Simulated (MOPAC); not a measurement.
# C6H12 (SMILES CC/C=C\CC) at PM6

What is the adiabatic ionisation energy of C6H12 at PM6? 

The calculation is run with MOPAC 23.2.5.

6 further runs of the same task are left out: 1 that didn't finish, 5 set aside as unsound or not needed.

**What was measured.**

From CRC Handbook of Chemistry and Physics, for the gas at 298.15 K: heat of formation -11.4 kcal/mol.

The runs below are set against these values where they give the same quantity.

## 1. The molecule

C6H12: 18 atoms, total charge 0, spin state singlet. As SMILES, `CC/C=C\CC`. All atoms were displaced at random from a relaxed shape. The run starts from this shape.

Some bond lengths: C1–C2 1.527 Å, C2–C3 1.514 Å, C3–C4 1.321 Å, C4–C5 1.488 Å, C5–C6 1.505 Å, C1–H7 1.075 Å, C1–H8 1.087 Å, C1–H9 1.075 Å, C2–H10 1.082 Å, C2–H11 1.079 Å, C3–H12 1.076 Å, C4–H13 1.087 Å, C5–H14 1.112 Å, C5–H15 1.073 Å, C6–H16 1.074 Å, C6–H17 1.076 Å. Some angles: C1–C2–C3 110.8°, C2–C3–C4 126.6°, C3–C4–C5 127.2°, C4–C5–C6 110.6°, C1–C2–H10 110.8°, C1–C2–H11 108.8°, C3–C2–H10 110.5°, C3–C2–H11 108.3°, C2–C1–H7 109.6°, C2–C1–H8 110.1°.

## 2. A structure relaxation at PM6

The input, mol.mop:

```
gnorm=0.01 disp cycles=300 bonds ef mullik pm6 threads=1 aux(precision=6)
3-Hexene, (3Z)-, PM6

C     -1.276897    -2.294180     0.493408
C     -0.560584    -1.053685     1.022666
C      0.760986    -0.852026     0.311351
C      1.057631     0.113697    -0.540327
C      0.172315     1.222563    -0.988659
C      0.616722     2.530315    -0.390313
H     -2.193354    -2.440177     1.036960
H     -1.486004    -2.180472    -0.567299
H     -0.655027    -3.163948     0.604094
H     -1.184752    -0.175891     0.917176
H     -0.361960    -1.188850     2.074571
H      1.507214    -1.585527     0.563079
H      2.060348     0.106223    -0.959455
H      0.249075     1.281916    -2.096057
H     -0.863273     1.039413    -0.773816
H      0.520599     2.506293     0.679271
H      1.634788     2.765866    -0.645717
H     -0.013820     3.366001    -0.756799
```

Run with:

```bash
$ mopac mol.mop
```

mol.out:

```text
MOPAC v23.2.5
PM6 CALCULATION RESULTS

 *  PM6        - The PM6 Hamiltonian to be used
 *  EF         - USE EF ROUTINE FOR MINIMUM SEARCH
 *  THREADS=1  - MULTI-THREADING NOT USED
 *  CYCLES=    - DO A MAXIMUM OF 300 STEPS
 *  GNORM      - EXIT WHEN GRADIENT NORM DROPS BELOW 0.010
 *  AUX        - OUTPUT AUXILIARY INFORMATION
 *  DISP       - PRINT DISPERSION AND HYDROGEN BOND ENERGIES
 *  BONDS      - FINAL BOND-ORDER MATRIX TO BE PRINTED
 *  MULLIK     - THE MULLIKEN ANALYSIS TO BE PERFORMED
gnorm=0.01 disp cycles=300 bonds ef mullik pm6 threads=1 aux(precision=6)
 3-Hexene, (3Z)-, PM6

   ATOM   CHEMICAL          X               Y               Z
  NUMBER   SYMBOL      (ANGSTROMS)     (ANGSTROMS)     (ANGSTROMS)

     1       C         -1.27689700  *  -2.29418000  *   0.49340800  *
     2       C         -0.56058400  *  -1.05368500  *   1.02266600  *
     3       C          0.76098600  *  -0.85202600  *   0.31135100  *
     4       C          1.05763100  *   0.11369700  *  -0.54032700  *
     5       C          0.17231500  *   1.22256300  *  -0.98865900  *
     6       C          0.61672200  *   2.53031500  *  -0.39031300  *
     7       H         -2.19335400  *  -2.44017700  *   1.03696000  *
     8       H         -1.48600400  *  -2.18047200  *  -0.56729900  *
     9       H         -0.65502700  *  -3.16394800  *   0.60409400  *
    10       H         -1.18475200  *  -0.17589100  *   0.91717600  *
[... 4 lines of this table left out ...]
    15       H         -0.86327300  *   1.03941300  *  -0.77381600  *
    16       H          0.52059900  *   2.50629300  *   0.67927100  *
    17       H          1.63478800  *   2.76586600  *  -0.64571700  *
    18       H         -0.01382000  *   3.36600100  *  -0.75679900  *

          CARTESIAN COORDINATES

    NO.       ATOM           X           Y           Z

     1         C         -1.2769     -2.2942      0.4934
     2         C         -0.5606     -1.0537      1.0227
     3         C          0.7610     -0.8520      0.3114
     4         C          1.0576      0.1137     -0.5403
     5         C          0.1723      1.2226     -0.9887
     6         C          0.6167      2.5303     -0.3903
     7         H         -2.1934     -2.4402      1.0370
     8         H         -1.4860     -2.1805     -0.5673
     9         H         -0.6550     -3.1639      0.6041
    10         H         -1.1848     -0.1759      0.9172
[... 4 lines of this table left out ...]
    15         H         -0.8633      1.0394     -0.7738
    16         H          0.5206      2.5063      0.6793
    17         H          1.6348      2.7659     -0.6457
    18         H         -0.0138      3.3660     -0.7568

           Empirical Formula: C6 H12  =    18 atoms

      MOLECULAR POINT GROUP   :   C2

      RHF CALCULATION, NO. OF DOUBLY OCCUPIED LEVELS = 18

          Geometry optimization using EF

          DIAGONAL MATRIX USED AS START HESSIAN

 CYCLE:     1 TIME:   0.004 TIME LEFT:  2.00D  GRAD.:    98.264 HEAT: -8.317511
 CYCLE:     2 TIME:   0.012 TIME LEFT:  2.00D  GRAD.:   103.536 HEAT: -8.505941
 CYCLE:     3 TIME:   0.000 TIME LEFT:  2.00D  GRAD.:    34.372 HEAT: -10.58926
 CYCLE:     4 TIME:   0.008 TIME LEFT:  2.00D  GRAD.:    26.342 HEAT: -10.90849
 CYCLE:     5 TIME:   0.004 TIME LEFT:  2.00D  GRAD.:    25.986 HEAT: -10.96225
 CYCLE:     6 TIME:   0.004 TIME LEFT:  2.00D  GRAD.:    22.856 HEAT: -11.09180
 CYCLE:     7 TIME:   0.004 TIME LEFT:  2.00D  GRAD.:    15.406 HEAT: -11.17313
 CYCLE:     8 TIME:   0.004 TIME LEFT:  2.00D  GRAD.:    17.778 HEAT: -11.18123
 CYCLE:     9 TIME:   0.004 TIME LEFT:  2.00D  GRAD.:    15.741 HEAT: -11.19692
 CYCLE:    10 TIME:   0.004 TIME LEFT:  2.00D  GRAD.:     8.985 HEAT: -11.26626
 CYCLE:    11 TIME:   0.004 TIME LEFT:  2.00D  GRAD.:     6.810 HEAT: -11.27813
 CYCLE:    12 TIME:   0.004 TIME LEFT:  2.00D  GRAD.:     7.513 HEAT: -11.28655
 CYCLE:    13 TIME:   0.004 TIME LEFT:  2.00D  GRAD.:     6.305 HEAT: -11.29649
 CYCLE:    14 TIME:   0.004 TIME LEFT:  2.00D  GRAD.:     3.106 HEAT: -11.31483
 CYCLE:    15 TIME:   0.000 TIME LEFT:  2.00D  GRAD.:     2.652 HEAT: -11.32612
 CYCLE:    16 TIME:   0.004 TIME LEFT:  2.00D  GRAD.:     4.196 HEAT: -11.34756
 CYCLE:    17 TIME:   0.004 TIME LEFT:  2.00D  GRAD.:     3.031 HEAT: -11.37432
 CYCLE:    18 TIME:   0.004 TIME LEFT:  2.00D  GRAD.:     3.414 HEAT: -11.40327
 CYCLE:    19 TIME:   0.004 TIME LEFT:  2.00D  GRAD.:     3.899 HEAT: -11.41281
 CYCLE:    20 TIME:   0.004 TIME LEFT:  2.00D  GRAD.:     2.255 HEAT: -11.42242
 CYCLE:    21 TIME:   0.004 TIME LEFT:  2.00D  GRAD.:     1.939 HEAT: -11.42988
 CYCLE:    22 TIME:   0.004 TIME LEFT:  2.00D  GRAD.:     1.374 HEAT: -11.43368
 CYCLE:    23 TIME:   0.004 TIME LEFT:  2.00D  GRAD.:     0.863 HEAT: -11.43587
 CYCLE:    24 TIME:   0.004 TIME LEFT:  2.00D  GRAD.:     0.873 HEAT: -11.43747
 CYCLE:    25 TIME:   0.004 TIME LEFT:  2.00D  GRAD.:     0.831 HEAT: -11.43886
 CYCLE:    26 TIME:   0.000 TIME LEFT:  2.00D  GRAD.:     0.790 HEAT: -11.43982
 CYCLE:    27 TIME:   0.004 TIME LEFT:  2.00D  GRAD.:     0.961 HEAT: -11.44140
 CYCLE:    28 TIME:   0.008 TIME LEFT:  2.00D  GRAD.:     1.491 HEAT: -11.44492
 CYCLE:    29 TIME:   0.000 TIME LEFT:  2.00D  GRAD.:     1.730 HEAT: -11.44928
 CYCLE:    30 TIME:   0.004 TIME LEFT:  2.00D  GRAD.:     1.973 HEAT: -11.45562
 CYCLE:    31 TIME:   0.004 TIME LEFT:  2.00D  GRAD.:     1.906 HEAT: -11.46317
 CYCLE:    32 TIME:   0.004 TIME LEFT:  2.00D  GRAD.:     1.991 HEAT: -11.47186
 CYCLE:    33 TIME:   0.004 TIME LEFT:  2.00D  GRAD.:     1.896 HEAT: -11.47925
 CYCLE:    34 TIME:   0.004 TIME LEFT:  2.00D  GRAD.:     1.777 HEAT: -11.48626
 CYCLE:    35 TIME:   0.004 TIME LEFT:  2.00D  GRAD.:     1.698 HEAT: -11.49170
 CYCLE:    36 TIME:   0.004 TIME LEFT:  2.00D  GRAD.:     1.972 HEAT: -11.49750
 CYCLE:    37 TIME:   0.004 TIME LEFT:  2.00D  GRAD.:     1.639 HEAT: -11.50198
 CYCLE:    38 TIME:   0.004 TIME LEFT:  2.00D  GRAD.:     1.552 HEAT: -11.50884
 CYCLE:    39 TIME:   0.004 TIME LEFT:  2.00D  GRAD.:     2.110 HEAT: -11.51561
 CYCLE:    40 TIME:   0.004 TIME LEFT:  2.00D  GRAD.:     2.190 HEAT: -11.52461
 CYCLE:    41 TIME:   0.004 TIME LEFT:  2.00D  GRAD.:     3.408 HEAT: -11.53371
 CYCLE:    42 TIME:   0.004 TIME LEFT:  2.00D  GRAD.:     1.973 HEAT: -11.54196
 CYCLE:    43 TIME:   0.004 TIME LEFT:  2.00D  GRAD.:     1.408 HEAT: -11.54790
 CYCLE:    44 TIME:   0.004 TIME LEFT:  2.00D  GRAD.:     2.446 HEAT: -11.55828
 CYCLE:    45 TIME:   0.004 TIME LEFT:  2.00D  GRAD.:     1.825 HEAT: -11.56561
 CYCLE:    46 TIME:   0.004 TIME LEFT:  2.00D  GRAD.:     2.812 HEAT: -11.57957
 CYCLE:    47 TIME:   0.004 TIME LEFT:  2.00D  GRAD.:     1.810 HEAT: -11.58785
 CYCLE:    48 TIME:   0.004 TIME LEFT:  2.00D  GRAD.:     1.125 HEAT: -11.59157
 CYCLE:    49 TIME:   0.004 TIME LEFT:  2.00D  GRAD.:     1.076 HEAT: -11.59646
 CYCLE:    50 TIME:   0.004 TIME LEFT:  2.00D  GRAD.:     1.205 HEAT: -11.59956
 CYCLE:    51 TIME:   0.004 TIME LEFT:  2.00D  GRAD.:     1.257 HEAT: -11.60356
 CYCLE:    52 TIME:   0.004 TIME LEFT:  2.00D  GRAD.:     0.978 HEAT: -11.60590
 CYCLE:    53 TIME:   0.004 TIME LEFT:  2.00D  GRAD.:     1.007 HEAT: -11.61075
 CYCLE:    54 TIME:   0.004 TIME LEFT:  2.00D  GRAD.:     0.832 HEAT: -11.61240
 CYCLE:    55 TIME:   0.004 TIME LEFT:  2.00D  GRAD.:     0.721 HEAT: -11.61459
 CYCLE:    56 TIME:   0.004 TIME LEFT:  2.00D  GRAD.:     0.648 HEAT: -11.61635
 CYCLE:    57 TIME:   0.004 TIME LEFT:  2.00D  GRAD.:     0.662 HEAT: -11.61862
 CYCLE:    58 TIME:   0.004 TIME LEFT:  2.00D  GRAD.:     0.717 HEAT: -11.62081
 CYCLE:    59 TIME:   0.004 TIME LEFT:  2.00D  GRAD.:     0.794 HEAT: -11.62383
 CYCLE:    60 TIME:   0.004 TIME LEFT:  2.00D  GRAD.:     1.012 HEAT: -11.62742
 CYCLE:    61 TIME:   0.004 TIME LEFT:  2.00D  GRAD.:     1.468 HEAT: -11.63345
 CYCLE:    62 TIME:   0.004 TIME LEFT:  2.00D  GRAD.:     1.436 HEAT: -11.63921
 CYCLE:    63 TIME:   0.004 TIME LEFT:  2.00D  GRAD.:     1.620 HEAT: -11.65059
 CYCLE:    64 TIME:   0.004 TIME LEFT:  2.00D  GRAD.:     1.585 HEAT: -11.65692
 CYCLE:    65 TIME:   0.004 TIME LEFT:  2.00D  GRAD.:     1.927 HEAT: -11.66556
 CYCLE:    66 TIME:   0.004 TIME LEFT:  2.00D  GRAD.:     1.123 HEAT: -11.66931
 CYCLE:    67 TIME:   0.004 TIME LEFT:  2.00D  GRAD.:     0.711 HEAT: -11.67308
 CYCLE:    68 TIME:   0.004 TIME LEFT:  2.00D  GRAD.:     0.705 HEAT: -11.67627
 CYCLE:    69 TIME:   0.004 TIME LEFT:  2.00D  GRAD.:     0.604 HEAT: -11.67867
 CYCLE:    70 TIME:   0.004 TIME LEFT:  2.00D  GRAD.:     0.428 HEAT: -11.67988
 CYCLE:    71 TIME:   0.004 TIME LEFT:  2.00D  GRAD.:     0.276 HEAT: -11.68030
 CYCLE:    72 TIME:   0.004 TIME LEFT:  2.00D  GRAD.:     0.184 HEAT: -11.68043
 CYCLE:    73 TIME:   0.004 TIME LEFT:  2.00D  GRAD.:     0.124 HEAT: -11.68042
 CYCLE:    74 TIME:   0.000 TIME LEFT:  2.00D  GRAD.:     0.079 HEAT: -11.68034
 CYCLE:    75 TIME:   0.008 TIME LEFT:  2.00D  GRAD.:     0.057 HEAT: -11.68037
 CYCLE:    76 TIME:   0.004 TIME LEFT:  2.00D  GRAD.:     0.052 HEAT: -11.68040
 CYCLE:    77 TIME:   0.004 TIME LEFT:  2.00D  GRAD.:     0.136 HEAT: -11.68047
 CYCLE:    78 TIME:   0.004 TIME LEFT:  2.00D  GRAD.:     0.049 HEAT: -11.68047
 CYCLE:    79 TIME:   0.004 TIME LEFT:  2.00D  GRAD.:     0.145 HEAT: -11.68020
 CYCLE:    80 TIME:   0.004 TIME LEFT:  2.00D  GRAD.:     0.028 HEAT: -11.68042
 CYCLE:    81 TIME:   0.004 TIME LEFT:  2.00D  GRAD.:     0.134 HEAT: -11.68052
 CYCLE:    82 TIME:   0.004 TIME LEFT:  2.00D  GRAD.:     0.052 HEAT: -11.68050
 CYCLE:    83 TIME:   0.008 TIME LEFT:  2.00D  GRAD.:     0.720 HEAT: -11.67678
 CYCLE:    84 TIME:   0.008 TIME LEFT:  2.00D  GRAD.:     0.048 HEAT: -11.68043
 CYCLE:    85 TIME:   0.000 TIME LEFT:  2.00D  GRAD.:     0.021 HEAT: -11.68045
 CYCLE:    86 TIME:   0.004 TIME LEFT:  2.00D  GRAD.:     1.765 HEAT: -11.67885
 CYCLE:    87 TIME:   0.004 TIME LEFT:  2.00D  GRAD.:     0.338 HEAT: -11.68036
 CYCLE:    88 TIME:   0.004 TIME LEFT:  2.00D  GRAD.:     1.812 HEAT: -11.67615
 CYCLE:    89 TIME:   0.004 TIME LEFT:  2.00D  GRAD.:     0.070 HEAT: -11.68051
 CYCLE:    90 TIME:   0.004 TIME LEFT:  2.00D  GRAD.:     0.049 HEAT: -11.68044
 CYCLE:    91 TIME:   0.004 TIME LEFT:  2.00D  GRAD.:     0.029 HEAT: -11.68045
 CYCLE:    92 TIME:   0.004 TIME LEFT:  2.00D  GRAD.:     0.028 HEAT: -11.68046

 HEAT OF FORMATION IS ESSENTIALLY STATIONARY

 -------------------------------------------------------------------------------
 gnorm=0.01 disp cycles=300 bonds ef mullik pm6 threads=1 aux(precision=6)
 3-Hexene, (3Z)-, PM6

     GEOMETRY OPTIMISED USING EIGENVECTOR FOLLOWING (EF).
     SCF FIELD WAS ACHIEVED

                              PM6 CALCULATION

          FINAL HEAT OF FORMATION =        -11.68046 KCAL/MOL =     -48.87104 KJ/MOL

          TOTAL ENERGY            =     -20714.24589 KCAL/MOL = ELECTRONIC ENERGY + CORE-CORE REPULSION
          ENERGY OF ATOMS         =      20702.56543 KCAL/MOL
                              SUM =        -11.68046 KCAL/MOL
          DISPERSION ENERGY       =          0.00000 KCAL/MOL
                              SUM =        -11.68046 KCAL/MOL = FINAL HEAT OF FORMATION

          TOTAL ENERGY            =       -898.25472 EV
          ELECTRONIC ENERGY       =      -4072.45962 EV
          CORE-CORE REPULSION     =       3174.20490 EV
          COSMO AREA              =        148.01 SQUARE ANGSTROMS
          COSMO VOLUME            =        136.52 CUBIC ANGSTROMS

          GRADIENT NORM           =          0.02765          =       0.00652 PER ATOM
          IONIZATION POTENTIAL    =          9.526379 EV
          HOMO LUMO ENERGIES (EV) =         -9.526  1.430
          NO. OF FILLED LEVELS    =         18
          MOLECULAR WEIGHT        =         84.1608         POINT GROUP:  C1

          MOLECULAR DIMENSIONS (Angstroms)

            Atom       Atom       Distance
            H    17    H     7     7.00029
            H    18    H    12     4.08985
            H    14    H    11     3.14225

          SCF CALCULATIONS        =         99

          WALL-CLOCK TIME         =      0.379 SECONDS
          COMPUTATION TIME        =      0.376 SECONDS

   ATOM   CHEMICAL          X               Y               Z
  NUMBER   SYMBOL      (ANGSTROMS)     (ANGSTROMS)     (ANGSTROMS)

     1       C         -1.22651747  *  -2.47829910  *   0.56029716  *
     2       C         -0.66813130  *  -1.09135699  *   0.87538138  *
     3       C          0.68351020  *  -0.88377289  *   0.25847264  *
     4       C          1.04466155  *   0.16621815  *  -0.48505238  *
     5       C          0.15588328  *   1.31409759  *  -0.86363943  *
     6       C          0.76386982  *   2.65450637  *  -0.45265695  *
     7       H         -2.22493622  *  -2.61095063  *   0.99076603  *
     8       H         -1.30824713  *  -2.63706230  *  -0.52165210  *
     9       H         -0.58621215  *  -3.27322426  *   0.95910819  *
    10       H         -1.38434461  *  -0.31277750  *   0.53379132  *
[... 4 lines of this table left out ...]
    15       H         -0.85191715  *   1.20411019  *  -0.40771116  *
    16       H          0.94596459  *   2.69308682  *   0.62804377  *
    17       H          1.72305431  *   2.83381267  *  -0.95140412  *
    18       H          0.09818877  *   3.48633960  *  -0.70669411  *

                             CARTESIAN COORDINATES

   1    C       -1.226517471    -2.478299096     0.560297165
   2    C       -0.668131301    -1.091356988     0.875381380
   3    C        0.683510204    -0.883772890     0.258472641
   4    C        1.044661548     0.166218152    -0.485052378
   5    C        0.155883280     1.314097586    -0.863639434
   6    C        0.763869819     2.654506369    -0.452656954
   7    H       -2.224936218    -2.610950629     0.990766027
   8    H       -1.308247129    -2.637062305    -0.521652105
   9    H       -0.586212151    -3.273224255     0.959108193
  10    H       -1.384344614    -0.312777498     0.533791319
[... 4 lines of this table left out ...]
  15    H       -0.851917154     1.204110191    -0.407711157
  16    H        0.945964586     2.693086825     0.628043769
  17    H        1.723054312     2.833812674    -0.951404122
  18    H        0.098188766     3.486339598    -0.706694111

           Empirical Formula: C6 H12  =    18 atoms

      MOLECULAR POINT GROUP   :   C1

                  EIGENVALUES
 -28.56668 -27.15034 -25.11262 -22.02851 -21.36334 -18.15265 -16.39767 -15.07265
 -15.01574 -14.18397 -13.68552 -13.13619 -12.73945 -12.39883 -11.78817 -11.72596
 -11.12663  -9.52638   1.42960   4.31909   4.36701   4.58669   4.89634   5.50518
   5.63047   5.94624   5.95909   6.04338   6.08856   6.35323   6.36147   6.39412
   6.44572   6.87835   6.91049   6.91302

              NET ATOMIC CHARGES AND DIPOLE CONTRIBUTIONS

  ATOM NO.   TYPE          CHARGE      No. of ELECS.   s-Pop       p-Pop
    1          C          -0.455377        4.4554     1.08157     3.37381
    2          C          -0.225951        4.2260     1.07589     3.15006
    3          C          -0.166429        4.1664     1.11247     3.05396
    4          C          -0.168445        4.1684     1.11231     3.05614
    5          C          -0.225843        4.2258     1.07591     3.14993
    6          C          -0.454567        4.4546     1.08148     3.37308
    7          H           0.143634        0.8564     0.85637
    8          H           0.150384        0.8496     0.84962
    9          H           0.146414        0.8536     0.85359
   10          H           0.134376        0.8656     0.86562
[... 4 lines of this table left out ...]
   15          H           0.133963        0.8660     0.86604
   16          H           0.150402        0.8496     0.84960
   17          H           0.146448        0.8536     0.85355
   18          H           0.143462        0.8565     0.85654
 DIPOLE           X         Y         Z       TOTAL
 POINT-CHG.    -0.284     0.119     0.041     0.311
 HYBRID        -0.008     0.003     0.006     0.011
 SUM           -0.293     0.122     0.048     0.321

          ATOMIC ORBITAL ELECTRON POPULATIONS

     Atom    s        px        py        pz
    1  C   1.08157   1.14566   1.05962   1.16853
    2  C   1.07589   1.02218   1.01968   1.10820
    3  C   1.11247   1.01917   1.03165   1.00313
    4  C   1.11231   1.06124   0.98221   1.01269
    5  C   1.07591   1.06769   0.96266   1.11958
    6  C   1.08148   1.14860   1.05916   1.16533
    7  H   0.85637
    8  H   0.84962
    9  H   0.85359
   10  H   0.86562
   11  H   0.86416
   12  H   0.86161
   13  H   0.86177
   14  H   0.86494
   15  H   0.86604
   16  H   0.84960
   17  H   0.85355
   18  H   0.85654

          BONDING CONTRIBUTION OF EACH M.O.

  1.9479  1.9867  1.9721  1.9793  1.9883  1.9410  1.9576  1.9764  1.9222  1.9619
  1.9439  1.9906  2.0080  1.9754  1.9674  1.9910  2.0115  1.9816 -2.0209 -1.9616
 -1.9695 -1.9875 -1.9960 -1.9626 -1.9448 -1.9676 -1.9674 -1.9897 -1.9872 -1.9733
 -1.9557 -1.9862 -2.0039 -1.9670 -1.9311 -1.9310

            (VALENCIES)   BOND ORDERS

     1  C     (3.932)     2  C 1.001     7  H 0.973     9  H 0.973     8  H 0.972     4  C 0.012

     2  C     (3.964)     3  C 1.011     1  C 1.001    10  H 0.967    11  H 0.963

     3  C     (3.975)     4  C 1.961     2  C 1.011    12  H 0.964     6  C 0.013    14  H 0.011

     4  C     (3.975)     3  C 1.961     5  C 1.010    13  H 0.964     1  C 0.012    11  H 0.012

     5  C     (3.964)     4  C 1.010     6  C 1.000    15  H 0.967    14  H 0.964

[... 21 lines of this table left out ...]

    17  H     (0.979)     6  C 0.973

    18  H     (0.979)     6  C 0.973

           MULLIKEN POPULATION ANALYSIS

        MULLIKEN POPULATIONS AND CHARGES

      NO.  ATOM   POPULATION      CHARGE
        1    C     4.583690     -0.583690
        2    C     4.301361     -0.301361
        3    C     4.211669     -0.211669
        4    C     4.213808     -0.213808
        5    C     4.301187     -0.301187
        6    C     4.582818     -0.582818
        7    H     0.815230      0.184770
        8    H     0.806362      0.193638
        9    H     0.811339      0.188661
       10    H     0.826797      0.173203
[... 4 lines of this table left out ...]
       15    H     0.827234      0.172766
       16    H     0.806338      0.193662
       17    H     0.811283      0.188717
       18    H     0.815435      0.184565

          Chemical-Potential Equalization

          Energy                    =  -1.9016100185442169   kcal/mol
          Pot(1)                    =   0.0388567541633566   eV
          Dipole correction(1)      =  -0.0170171562300948   au

 *                    *
 * JOB ENDED NORMALLY *
 *                    *

 TOTAL JOB TIME:             0.38 SECONDS

 == MOPAC DONE ==
```

It took 0.41 s on 1 thread of Arm Neoverse N1, shared host.

The path in brief:

```csv
step,energy from the first frame kept (eV),largest force (eV/Å)
0,0.0000,2.6132
4,-0.1147,0.5306
8,-0.1249,0.4216
12,-0.1292,0.1484
16,-0.1326,0.0698
20,-0.1350,0.0475
24,-0.1354,0.0138
28,-0.1358,0.0367
32,-0.1371,0.0321
36,-0.1381,0.0271
40,-0.1395,0.0621
44,-0.1409,0.0288
48,-0.1422,0.0204
52,-0.1428,0.0185
56,-0.1432,0.0141
60,-0.1438,0.0272
64,-0.1452,0.0297
68,-0.1458,0.0129
72,-0.1458,0.0023
76,-0.1458,0.0022
80,-0.1458,0.0023
84,-0.1458,0.0004
88,-0.1458,0.0013
91,-0.1458,0.0005
```

After the run. Some bond lengths: C1–C2 1.528 Å, C2–C3 1.500 Å, C3–C4 1.336 Å, C4–C5 1.500 Å, C5–C6 1.528 Å, C1–H7 1.095 Å, C1–H8 1.097 Å, C1–H9 1.096 Å, C2–H10 1.112 Å, C2–H11 1.111 Å, C3–H12 1.092 Å, C4–H13 1.092 Å, C5–H14 1.111 Å, C5–H15 1.112 Å, C6–H16 1.097 Å, C6–H17 1.096 Å. Some angles: C1–C2–C3 111.7°, C2–C3–C4 125.5°, C3–C4–C5 125.6°, C4–C5–C6 111.6°, C1–C2–H10 109.7°, C1–C2–H11 110.0°, C3–C2–H10 110.9°, C3–C2–H11 108.8°, C2–C1–H7 111.2°, C2–C1–H8 111.2°.

[end of part 1 of 2]
